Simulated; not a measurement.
Consider the following.

Ag2O:
Space group Pn-3m, origin choice 1 (No. 224); a = b = c = 4.812 Å, α = β = γ = 90.00°

| atom | site | symmetry | x | y | z |
|---|---|---|---|---|---|
| Ag | 4c | .-3m | 0.7500 | 0.7500 | 0.7500 |
| O | 2a | -43m | 0.0000 | 0.0000 | 0.0000 |

This is the PBE-relaxed structure.

### Question
All from the unnamed program at the PBE level (PAW), unless another level is named. Estimate the bulk modulus (Birch–Murnaghan fit).

### Answer
70.0 GPa.

### Question
And the highest zone-centre frequency?

### Answer
15.33 THz.

### Question
Next, the elastic constants (relaxed ions, GPa)?

### Answer
C11 = 73.1, C12 = 68.6, C44 = 1.4.

The cell was relaxed with PBE under the symmetry of its start; of distortions, only those at the zone centre were tested. The run is not spin-polarised. The measured gap is 1.20 eV (photoconductivity; temperature not stated; as given in Jiangang He, Cesare Franchini, Journal of Physics Condensed Matter (2017), arXiv:1706.08159), which this level misses. As this level gives no gap, shear constants depend on the k-mesh and smearing (Fermi–Dirac, 0.1 eV here). As this level gives no gap, phonon frequencies hold no LO–TO term and depend on the k-mesh and smearing (Fermi–Dirac, 0.1 eV here).

Potentials: the later of the program's two PAW sets.
